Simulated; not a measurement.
# MgSiH₂ (triplet): one geometry, many settings at scale of all distances = 1.526

Aim: run MgSiH₂ (triplet) at one geometry under a spread of methods and options, and see what each costs and gives.

Method: the settings change from run to run; program: unnamed code, Gaussian basis.

23 further runs of the same task are left out: 4 for a known fault of the program, 13 that didn't finish, 6 set aside as unsound or not needed. Runs told in other sessions of the task aren't counted.

**1. The system**

The geometry derives from a PBE0/def2-TZVP stationary point (not a proven minimum). All distances are scaled together.

4 atoms, charge 0, spin multiplicity 3.

Atoms are counted from 1 here; the program's logs count them from 0.

No contacts short enough for the rule that draws bonds.

**2. CISD/6-31G**

The input, in.yaml:

```yaml
crystal:
  periodic: [false, false, false]
  atoms:
    - {symbol: Si, position_ang: [0.000000, -0.126997, 1.793289]}
    - {symbol: Mg, position_ang: [0.000000, 0.083361, -2.020616]}
    - {symbol: H, position_ang: [0.000000, 1.535179, 3.366849]}
    - {symbol: H, position_ang: [0.000000, -0.006639, -4.611316]}
basis:
  gaussian: {orbitals: 6-31G}
magnetization: {spin_polarized: false, initial_magnetization: 2}
hamiltonian: {pseudopotentials: {relativity: none}}
correlation: {active_space: {ras: {orbitals: [3, 2, 15], electrons: 8, max_holes: 2, max_particles: 2}, fixed_orbitals: true}}
scf: {lower_state_search: off}
```

On the command line:

```sh
> dft run in.yaml --threads 1 --pin off --events-out ev --progress --plain --max-ram 2393MiB
```

What it wrote:

```text
Functional definition: HF
  name "HF"
  cite "Fock, Z. Phys. 61, 126 (1930) doi:10.1007/BF01340294"
  parent pbe
  exchange = exact_x
  correlation = 0
these checks for a lower state are left out or cut short: stability, starts, cluster_reference, orbital_swaps, neighbouring_geometries, increment
336 factors; integrals over basis functions are off by at most 1.8e-4 eV
mean field evaluation 1: about -13316.8326 eV, gradient 7.5e0 eV
mean field evaluation 2: about -13316.8366 eV, gradient 7.5e0 eV
mean field evaluation 4: about -13317.5948 eV, gradient 9.3e-1 eV
mean field evaluation 8: about -13317.5984 eV, gradient 3.3e-1 eV
mean field evaluation 16: about -13317.8504 eV, gradient 6.2e-5 eV
mean field -13317.85036861 eV, -489.4219738831 hartree, gradient 6.7e-7 eV, S^2 2.000000; 0 other end points of the search recorded, 0 dependent functions left out
reference -13317.85036861 eV, -489.4219738831 hartree; 15, 13 occupied and 15, 17 virtual orbitals, 336 factors
state -13320.45472471 eV, -489.5176822044 hartree
Total energy: -13320.45472471 eV, -489.5176822044 hartree
Checks for a lower state left out: stability, starts, cluster_reference, orbital_swaps, neighbouring_geometries, increment
```

Wall time 0.48 s (1 thread of Arm Neoverse V2, shared host).

From the report: 10,172 determinants.

**3. CCSD on ROHF/6-31G**

in.yaml: that of step 2 with these lines changed.

```diff
@@ -10,4 +10,3 @@
 magnetization: {spin_polarized: false, initial_magnetization: 2}
-hamiltonian: {pseudopotentials: {relativity: none}}
-correlation: {active_space: {ras: {orbitals: [3, 2, 15], electrons: 8, max_holes: 2, max_particles: 2}, fixed_orbitals: true}}
-scf: {lower_state_search: off}
+correlation: {method: ccsd, electrons: outside_noble_gas}
+scf: {omitted_lower_state_checks: [cluster_reference]}
```

Same command.

What it wrote (excerpt; [...] marks lines left out):

```text
Functional definition: HF
  name "HF"
  cite "Fock, Z. Phys. 61, 126 (1930) doi:10.1007/BF01340294"
  parent pbe
[...]
336 factors; integrals over basis functions are off by at most 1.8e-4 eV
[...]
mean field -13317.85036861 eV, -489.4219738831 hartree, gradient 6.7e-7 eV, S^2 2.000000; 13 other end points of the search recorded, 0 dependent functions left out
10 core orbitals not correlated: weight in the atoms' cores, before any rotation towards them, 1.000 or more for the frozen orbitals, at most 0.000 for the correlated occupied ones
reference -13317.85036861 eV, -489.4219738831 hartree; 5, 3 occupied and 15, 17 virtual orbitals, 336 factors
second order -1.63297469 eV of doubles, -0.06390253 eV of singles
cycle   1  -2.30388632 eV  change   -6.0e-1 eV  update   1.2e-1
[...]
cycle  20  -2.94880846 eV  change    1.7e-6 eV  update   4.3e-6
Total energy: -13320.79917706 eV, -489.5303405951 hartree
Checks for a lower state left out: cluster_reference
```

It took 0.75 s on 1 thread of Arm Neoverse V2, shared host.

From the report: correlation -2.9488 eV; T1 0.090; largest double amplitude 0.17.

**4. CASSCF(6,7)/6-31G**

in.yaml: that of step 3 with these lines changed.

```diff
@@ -8,5 +8,4 @@
 basis:
-  gaussian: {orbitals: 6-31G}
+  gaussian: {orbitals: 6-31G, fitting: {mean_field: def2-universal-jkfit}}
 magnetization: {spin_polarized: false, initial_magnetization: 2}
-correlation: {method: ccsd, electrons: outside_noble_gas}
-scf: {omitted_lower_state_checks: [cluster_reference]}
+correlation: {active_space: {window: {electrons: 6, orbitals: 7}, states: [{multiplicity: 3, weights: [0.5, 1]}], root: 1}}
```

The command is unchanged.

What it wrote (excerpt; [...] marks lines left out):

```text
Functional definition: HF
  name "HF"
  cite "Fock, Z. Phys. 61, 126 (1930) doi:10.1007/BF01340294"
  parent pbe
[...]
276 factors; integrals over basis functions are off by at most 1.7e-1 eV
[...]
mean field -13317.85090036 eV, -489.4219934246 hartree, gradient 2.8e-6 eV, S^2 2.000000; 13 other end points of the search recorded, 0 dependent functions left out
reference -13317.85090036 eV, -489.4219934246 hartree; 15, 13 occupied and 15, 17 virtual orbitals, 276 factors
state -13319.65711986 eV, -489.4883707669 hartree
state -13319.35383476 eV, -489.4772252450 hartree
[...]
Total energy: -13319.35383476 eV, -489.4772252450 hartree
```

Run time: 6 s. Hardware: 1 thread of Arm Neoverse V2, shared host.

From the report: 1,225 determinants; active occupations (of the averaged states) 1.90, 1.83, 1.01, 0.68, 0.33, 0.17, 0.09.

**5. CCSD(T)/STO-3G**

The input, in.yaml:

```yaml
crystal:
  periodic: [false, false, false]
  atoms:
    - {symbol: Si, position_ang: [0.000000, -0.126997, 1.793289]}
    - {symbol: Mg, position_ang: [0.000000, 0.083361, -2.020616]}
    - {symbol: H, position_ang: [0.000000, 1.535179, 3.366849]}
    - {symbol: H, position_ang: [0.000000, -0.006639, -4.611316]}
basis:
  gaussian: {orbitals: STO-3G}
magnetization: {spin_polarized: true, initial_magnetization: 2}
hamiltonian: {xc: {name: B3LYP}}
correlation: {method: ccsd_t, electrons: valence}
scf: {lower_state_search: light}
```

The command is unchanged.

What it wrote (excerpt; [...] marks lines left out):

```text
Functional definition: B3LYP
  name "B3LYP"
  cite "Stephens, Devlin, Chabalowski & Frisch, J. Phys. Chem. 98, 11623 (1994) doi:10.1021/j100096a001"
  cite "Becke, Phys. Rev. A 38, 3098 (1988) doi:10.1103/PhysRevA.38.3098"
  cite "Lee, Yang & Parr, Phys. Rev. B 37, 785 (1988) doi:10.1103/PhysRevB.37.785"
  cite "Vosko, Wilk & Nusair, Can. J. Phys. 58, 1200 (1980) doi:10.1139/p80-159"
[...]
197 factors; integrals over basis functions are off by at most 5.7e-4 eV
[...]
mean field -13182.70728483 eV, -484.4555571577 hartree, gradient 5.9e-6 eV, S^2 2.102499; 6 other end points of the search recorded, 0 dependent functions left out
6 core orbitals not correlated: weight in the atoms' cores, before any rotation towards them, 1.000 or more for the frozen orbitals, at most 0.000 for the correlated occupied ones
reference -13153.81088635 eV, -483.3936341003 hartree; 9, 7 occupied and 5, 7 virtual orbitals, 197 factors
second order -2.10005346 eV of doubles, -0.43962419 eV of singles
cycle   1  -2.91533122 eV  change   -6.2e-1 eV  update   1.2e-1
[...]
cycle  17  -3.82343316 eV  change   -1.1e-5 eV  update   1.4e-5
perturbative correction -0.06300966 eV, -0.0023155622 hartree
WARN: these amplitudes may be one of several solutions (largest doubles amplitude 0.31, level shift 1.77 eV)
Total energy: -13157.69732917 eV, -483.5364582396 hartree
```

Run time: 2.4 s. Hardware: 1 thread of Arm Neoverse V2, shared host.

From the report: ⟨S²⟩ of the determinant 2.102 (pure triplet: 2.00); correlation -3.8864 eV; T1 0.060; largest double amplitude 0.31. The orbitals are Kohn-Sham ones, so correlation energy and T1 don't compare with those on Hartree-Fock orbitals. The report flags that the cluster equations may have other roots.

**6. CASSCF(2,7)/6-31G**

The input, in.yaml:

```yaml
crystal:
  periodic: [false, false, false]
  atoms:
    - {symbol: Si, position_ang: [0.000000, -0.126997, 1.793289]}
    - {symbol: Mg, position_ang: [0.000000, 0.083361, -2.020616]}
    - {symbol: H, position_ang: [0.000000, 1.535179, 3.366849]}
    - {symbol: H, position_ang: [0.000000, -0.006639, -4.611316]}
basis:
  gaussian: {orbitals: 6-31G}
magnetization: {spin_polarized: false, initial_magnetization: 2}
hamiltonian: {pseudopotentials: {relativity: scalar}}
correlation: {active_space: {window: {electrons: 2, orbitals: 7}}}
accuracy: high
output: {forces: true}
```

The command is unchanged.

What it wrote (excerpt; [...] marks lines left out):

```text
Functional definition: HF
  name "HF"
  cite "Fock, Z. Phys. 61, 126 (1930) doi:10.1007/BF01340294"
  parent pbe
[...]
626 factors; integrals over basis functions are off by at most 1.6e-8 eV
[...]
mean field -13340.33220057 eV, -490.2481659691 hartree, gradient 1.3e-8 eV, S^2 2.000000; 13 other end points of the search recorded, 0 dependent functions left out
reference -13340.33220057 eV, -490.2481659691 hartree; 15, 13 occupied and 15, 17 virtual orbitals, 626 factors
state -13340.33380159 eV, -490.2482248054 hartree
[...]
Total energy: -13340.33380159 eV, -490.2482248054 hartree
Relativity: scalar
Atom 0 at     0.000000    -0.126997     1.793289 Å, force     0.000000     1.961937     1.974047 eV/Å
Atom 1 at     0.000000     0.083361    -2.020616 Å, force     0.000000     0.041198     0.032339 eV/Å
Atom 2 at     0.000000     1.535179     3.366849 Å, force    -0.000000    -2.001314    -1.984652 eV/Å
Atom 3 at     0.000000    -0.006639    -4.611316 Å, force    -0.000000    -0.001820    -0.021733 eV/Å
Dipole moment:     0.000000    -0.351232    -0.535012 e Å
```

It took 15 s on 1 thread of Arm Neoverse V2, shared host.

From the report: 49 determinants; active occupations 1.00, 1.00, 0.00, 0.00, 0.00, 0.00, 0.00.

**7. CCSDT on UHF/6-31G**

The input, in.yaml:

```yaml
crystal:
  periodic: [false, false, false]
  atoms:
    - {symbol: Si, position_ang: [0.000000, -0.126997, 1.793289]}
    - {symbol: Mg, position_ang: [0.000000, 0.083361, -2.020616]}
    - {symbol: H, position_ang: [0.000000, 1.535179, 3.366849]}
    - {symbol: H, position_ang: [0.000000, -0.006639, -4.611316]}
basis:
  gaussian: {orbitals: 6-31G}
magnetization: {spin_polarized: true, initial_magnetization: 2}
correlation: {method: ccsdt, electrons: valence, diis_vectors: 2}
scf: {lower_state_search: full}
```

The command is unchanged.

What it wrote (excerpt; [...] marks lines left out):

```text
Functional definition: HF
  name "HF"
  cite "Fock, Z. Phys. 61, 126 (1930) doi:10.1007/BF01340294"
  parent pbe
[...]
597 factors; integrals over basis functions are off by at most 1.8e-7 eV
[...]
mean field -13318.55624114 eV, -489.4479142203 hartree, gradient 1.8e-6 eV, S^2 2.799803; 44 other end points of the search recorded, 0 dependent functions left out
determinant -13318.55624114 eV, -489.4479142203 hartree, with singles and doubles -13320.81997843 eV, -489.5311050311 hartree
determinant -13318.25859752 eV, -489.4369760190 hartree, with singles and doubles -13320.84054145 eV, -489.5318607084 hartree
determinant -13318.22357162 eV, -489.4356888408 hartree, with singles and doubles -13320.60732524 eV, -489.5232901706 hartree
determinant -13318.17587666 eV, -489.4339360834 hartree, with singles and doubles -13319.94609659 eV, -489.4989904660 hartree
[...]
determinant -13318.01590012 eV, -489.4280570540 hartree, with singles and doubles -13320.64494562 eV, -489.5246726942 hartree
determinant -13317.91853651 eV, -489.4244790073 hartree, with singles and doubles -13320.65358603 eV, -489.5249902232 hartree
determinant -13318.19683702 eV, -489.4347063625 hartree, with singles and doubles -13320.86169032 eV, -489.5326379150 hartree
determinant -13318.19683702 eV, -489.4347063625 hartree, with singles and doubles -13320.87421003 eV, -489.5330980058 hartree
6 core orbitals not correlated: weight in the atoms' cores, before any rotation towards them, 1.000 or more for the frozen orbitals, at most 0.000 for the correlated occupied ones
reference -13318.55624114 eV, -489.4479142203 hartree; 9, 7 occupied and 15, 17 virtual orbitals, 597 factors
second order -1.08452680 eV of doubles, -0.00000000 eV of singles
cycle   1  -1.46823282 eV  change   -3.8e-1 eV  update   9.3e-2
[...]
cycle  63  -2.39244213 eV  change    6.7e-7 eV  update   6.4e-7
Total energy: -13320.94868327 eV, -489.5358348470 hartree
```

It took 19 s on 1 thread of Arm Neoverse V2, shared host.

From the report: ⟨S²⟩ of the determinant 2.800 (pure triplet: 2.00); correlation -2.3924 eV; T1 0.075; largest double amplitude 0.16. The determinant of CCSDT (⟨S²⟩ 2.80) is far from a pure spin state, so its energy mixes those of several spin states; high orders of coupled cluster remove much of that, low ones don't.

**8. HF (ROHF)/6-31G***

in.yaml: that of step 7 with these lines changed.

```diff
@@ -8,5 +8,5 @@
 basis:
-  gaussian: {orbitals: 6-31G}
-magnetization: {spin_polarized: true, initial_magnetization: 2}
-correlation: {method: ccsdt, electrons: valence, diis_vectors: 2}
-scf: {lower_state_search: full}
+  gaussian: {orbitals: "6-31G*"}
+magnetization: {spin_polarized: false, initial_magnetization: 2}
+hamiltonian: {xc: hf}
+output: {orbitals: {seedname: orbitals}}
```

The command is unchanged.

What it wrote (excerpt; [...] marks lines left out):

```text
Functional definition: HF
  name "HF"
  cite "Fock, Z. Phys. 61, 126 (1930) doi:10.1007/BF01340294"
  parent pbe
[...]
366 factors; integrals over basis functions are off by at most 5.5e-4 eV
[...]
mean field -13317.98685704 eV, -489.4269897404 hartree, gradient 7.8e-6 eV, S^2 2.000000; 8 other end points of the search recorded, 0 dependent functions left out
reference -13317.98685704 eV, -489.4269897404 hartree; 15, 13 occupied and 27, 29 virtual orbitals, 366 factors
Total energy: -13317.98685704 eV, -489.4269897404 hartree
```

Run time: 0.78 s. Hardware: 1 thread of Arm Neoverse V2, shared host.

**9. MP2 on UHF/6-31G**

in.yaml: that of step 8 with these lines changed.

```diff
@@ -8,5 +8,4 @@
 basis:
-  gaussian: {orbitals: "6-31G*"}
-magnetization: {spin_polarized: false, initial_magnetization: 2}
-hamiltonian: {xc: hf}
-output: {orbitals: {seedname: orbitals}}
+  gaussian: {orbitals: 6-31G}
+magnetization: {spin_polarized: true, initial_magnetization: 2}
+correlation: {method: mp2, electrons: outside_noble_gas}
```

Launched as before.

What it wrote (excerpt; [...] marks lines left out):

```text
Functional definition: HF
  name "HF"
  cite "Fock, Z. Phys. 61, 126 (1930) doi:10.1007/BF01340294"
  parent pbe
[...]
336 factors; integrals over basis functions are off by at most 1.8e-4 eV
[...]
mean field -13318.55619337 eV, -489.4479124648 hartree, gradient 1.6e-6 eV, S^2 2.799794; 18 other end points of the search recorded, 0 dependent functions left out
10 core orbitals not correlated: weight in the atoms' cores, before any rotation towards them, 1.000 or more for the frozen orbitals, at most 0.000 for the correlated occupied ones
reference -13318.55619337 eV, -489.4479124648 hartree; 5, 3 occupied and 15, 17 virtual orbitals, 336 factors
second order -1.00630860 eV of doubles, -0.00000000 eV of singles
Total energy: -13319.56250197 eV, -489.4848936236 hartree
```

Run time: 0.78 s. Hardware: 1 thread of Arm Neoverse V2, shared host.

From the report: ⟨S²⟩ of the determinant 2.800 (pure triplet: 2.00). The determinant of MP2 (⟨S²⟩ 2.80) is far from a pure spin state, so its energy mixes those of several spin states; that is harmless only where they are near-degenerate.

**10. MRCISD+Q(4,6)/6-31G**

in.yaml: that of step 9 with these lines changed.

```diff
@@ -9,3 +9,3 @@
   gaussian: {orbitals: 6-31G}
-magnetization: {spin_polarized: true, initial_magnetization: 2}
-correlation: {method: mp2, electrons: outside_noble_gas}
+magnetization: {spin_polarized: false, initial_magnetization: 2}
+correlation: {method: fic_mrcisd_q, electrons: all, active_space: {window: {electrons: 4, orbitals: 6}}}
```

Launched as before.

What it wrote (excerpt; [...] marks lines left out):

```text
Functional definition: HF
  name "HF"
  cite "Fock, Z. Phys. 61, 126 (1930) doi:10.1007/BF01340294"
  parent pbe
[...]
336 factors; integrals over basis functions are off by at most 1.8e-4 eV
[...]
mean field -13317.85036861 eV, -489.4219738831 hartree, gradient 6.7e-7 eV, S^2 2.000000; 13 other end points of the search recorded, 0 dependent functions left out
reference -13317.85036861 eV, -489.4219738831 hartree; 15, 13 occupied and 15, 17 virtual orbitals, 336 factors
state -13318.94167277 eV, -489.4620785713 hartree
contracted CI cycle   1: correlation 0.00000000 eV, 0.0000000000 hartree, residual 8.32e0 eV
contracted CI cycle   2: correlation -1.63423491 eV, -0.0600570254 hartree, residual 3.10e0 eV
contracted CI cycle   3: correlation -1.82772882 eV, -0.0671677953 hartree, residual 9.93e-1 eV
[...]
contracted CI cycle   4: correlation -1.97273280 eV, -0.0724965931 hartree, residual 3.18e-1 eV
contracted CI cycle   5: correlation -1.97557565 eV, -0.0726010662 hartree, residual 1.29e-1 eV
contracted CI cycle   6: correlation -1.97602333 eV, -0.0726175181 hartree, residual 6.37e-2 eV
contracted CI cycle   7: correlation -1.97616849 eV, -0.0726228527 hartree, residual 3.68e-2 eV
contracted CI cycle   8: correlation -1.97620904 eV, -0.0726243428 hartree, residual 2.03e-2 eV
contracted CI cycle   9: correlation -1.97621921 eV, -0.0726247166 hartree, residual 8.68e-3 eV
contracted CI cycle  10: correlation -1.97622120 eV, -0.0726247896 hartree, residual 4.39e-3 eV
contracted CI cycle  11: correlation -1.97622164 eV, -0.0726248058 hartree, residual 1.67e-3 eV
state -13318.90345559 eV, -489.4606741159 hartree; corrected -13321.11361912 eV, -489.5418961276 hartree
state -13318.94167277 eV, -489.4620785713 hartree; corrected -13321.13236802 eV, -489.5425851371 hartree
Total energy: -13321.13236802 eV, -489.5425851371 hartree
```

Run time: 3.5 s. Hardware: 1 thread of Arm Neoverse V2, shared host.

From the report: 112 determinants; active occupations 1.84, 1.00, 1.00, 0.16, 0.00, 0.00.

**11. All runs side by side**

Where basis and cores are those of an earlier FCI/6-31G run (-13320.8797 eV), and the records show the same count of frozen orbitals and kind of state, the miss against it is given; a blank cell means that this couldn't be shown. † marks a result that the program doubts.

```csv
level,correlated,functions,energy (eV),from FCI (meV),time
CISD/6-31G,outside noble gas,30,-13320.4547,,0.48 s
CCSD on ROHF/6-31G,outside noble gas,30,-13320.7992,80.6,0.75 s
"CASSCF(6,7)/6-31G (excited root 1 of an average)",,30,-13319.3538,,6 s
CCSD(T)/STO-3G (on B3LYP orbitals) †,valence,20,-13157.6973,,2.4 s
"CASSCF(2,7)/6-31G (relativity set)",,30,-13340.3338,,15 s
CCSDT on UHF/6-31G,valence,30,-13320.9487,,19 s
HF (ROHF)/6-31G*,,42,-13317.9869,,0.78 s
MP2 on UHF/6-31G,outside noble gas,30,-13319.5625,1317.2,0.78 s
"MRCISD+Q(4,6)/6-31G",all,30,-13321.1324,,3.5 s
```

**12. Results**

```
quantity                     value
    runs                         9
quickest        CISD/6-31G, 0.48 s
 slowest  CCSDT on UHF/6-31G, 19 s
```

Total energies in different bases, with other cores or another treatment of relativity can't be set against each other. CCSDT on UHF/6-31G took 39 times as long as CISD/6-31G; the jobs differ in more than the method. Among the correlated runs with a miss given, it spans +81 to +1317 meV.
